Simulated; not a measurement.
# AlSiH (triplet): inputs that go wrong at distance Si1–Al2 = 3.724 Å

3 inputs are run for AlSiH (triplet) as typed; the log has to tell whether the result can be used and what must change.

Program: an electronic-structure code, Gaussian basis. Level of theory: the settings change from run to run. These are calculated values, not measurements.

17 further runs of the same task are left out: 13 that didn't finish, 4 set aside as unsound or not needed.

## Step 1: What is computed

The geometry derives from a PBE0/def2-TZVP stationary point (not a proven minimum). One bond is set to the value named and the two fragments are kept rigid.

3 atoms, charge 0, spin multiplicity 3.

Atoms are counted from 1 here; the program's logs count them from 0.

Bond lengths: Al2–H3 1.599 Å.

## Step 2: Attempt 1

File in.yaml:

```yaml
crystal:
  periodic: [false, false, false]
  atoms:
    - {symbol: Si, position_ang: [0.000000, 0.000000, 3.015622]}
    - {symbol: Al, position_ang: [0.000000, 0.000000, -0.708378]}
    - {symbol: H, position_ang: [0.000000, 0.000000, -2.307244]}
basis:
  gaussian: {orbitals: STO-3G}
magnetization: {spin_polarized: false, initial_magnetization: 2}
hamiltonian: {pseudopotentials: {relativity: none}}
correlation: {method: sc_nevpt2, electrons: outside_noble_gas, active_space: {window: {electrons: 8, orbitals: 5}}}
output: {forces: true}
```

Command:

```
dft run in.yaml --threads 1 --pin off --events-out ev --progress --plain --max-ram 2393MiB
```

Standard output:

```text
Functional definition: HF
  name "HF"
  cite "Fock, Z. Phys. 61, 126 (1930) doi:10.1007/BF01340294"
  parent pbe
  exchange = exact_x
  correlation = 0
194 factors; integrals over basis functions are off by at most 2.0e-5 eV
mean field evaluation 1: about -14284.4873 eV, gradient 1.0e1 eV
mean field evaluation 2: about -14284.4920 eV, gradient 1.0e1 eV
mean field evaluation 4: about -14285.1389 eV, gradient 3.3e-1 eV
mean field evaluation 8: about -14285.1394 eV, gradient 1.0e-6 eV
mean field evaluation 16: about -14284.9573 eV, gradient 9.4e-6 eV
mean field evaluation 32: about -14284.9560 eV, gradient 4.9e-1 eV
mean field -14285.13939948 eV, -524.9691901157 hartree, gradient 1.6e-6 eV, S^2 2.000000; 7 other end points of the search recorded, 0 dependent functions left out
reference -14285.13939948 eV, -524.9691901157 hartree; 15, 13 occupied and 4, 6 virtual orbitals, 194 factors
state -14285.13939948 eV, -524.9691901157 hartree
state -14285.13939948 eV, -524.9691901157 hartree; corrected -14285.80142289 eV, -524.9935190273 hartree
the calculation of the forces begins
Error: an active orbital is full or empty, and SC-NEVPT2 has no forces then: leave it out of the active space
```

Wall time 0.33 s (1 thread of Arm Neoverse V1, shared host).

What is wrong: The run stopped with an error. It says: «an active orbital is full or empty, and SC-NEVPT2 has no forces then: leave it out of the active space». Cure: drop the forces, or choose an active space whose orbitals are all partly filled.

## Step 3: Attempt 2

File in.yaml:

```yaml
crystal:
  periodic: [false, false, false]
  atoms:
    - {symbol: Si, position_ang: [0.000000, 0.000000, 3.015622]}
    - {symbol: Al, position_ang: [0.000000, 0.000000, -0.708378]}
    - {symbol: H, position_ang: [0.000000, 0.000000, -2.307244]}
basis:
  gaussian: {orbitals: 6-31G}
magnetization: {spin_polarized: false, initial_magnetization: 2}
correlation: {method: sc_nevpt2, electrons: valence, active_space: {window: {electrons: 4, orbitals: 4}, states: [{multiplicity: 3, weights: [1, 1]}], root: 2}}
```

Launched as before.

Standard output:

```text
Error: the active space averages no state 2, counted from zero
```

It took 0.03 s on 1 thread of Arm Neoverse V1, shared host.

What is wrong: The run was refused. The root asked for lies beyond the states averaged. To mend it, average more states or name a lower root.

## Step 4: Attempt 3

File in.yaml:

```yaml
crystal:
  periodic: [false, false, false]
  atoms:
    - {symbol: Si, position_ang: [0.000000, 0.000000, 3.015622]}
    - {symbol: Al, position_ang: [0.000000, 0.000000, -0.708378]}
    - {symbol: H, position_ang: [0.000000, 0.000000, -2.307244]}
basis:
  gaussian: {orbitals: 6-31G}
correlation: {method: fic_mrcisd_q, electrons: valence, active_space: {window: {electrons: 4, orbitals: 4}}}
magnetization: {spin_polarized: true, initial_magnetization: 2}
```

Launched as before.

Standard output:

```text
Error: invalid value for `correlation.active_space`: it starts from restricted Hartree–Fock orbitals; set hamiltonian.xc: hf without magnetization.spin_polarized
```

Wall time 0.03 s (1 thread of Arm Neoverse V1, shared host).

What is wrong: The run was refused. An active space is asked on unrestricted orbitals. Cure: drop spin_polarized: true.

## Step 5: Summary

```csv
attempt,level,ended,cause,time
1,"NEVPT2(8,5)/STO-3G",stopped by an error,"an active orbital is full or empty, and SC-NEVPT2 has no forces then: leave it out of the active space",0.33 s
2,"NEVPT2(4,4)/6-31G",refused,the root asked for lies beyond the states averaged,0.03 s
3,"MRCISD+Q(4,4)/6-31G",refused,an active space is asked on unrestricted orbitals,0.03 s
```

1 stopped by an error, 2 refused.
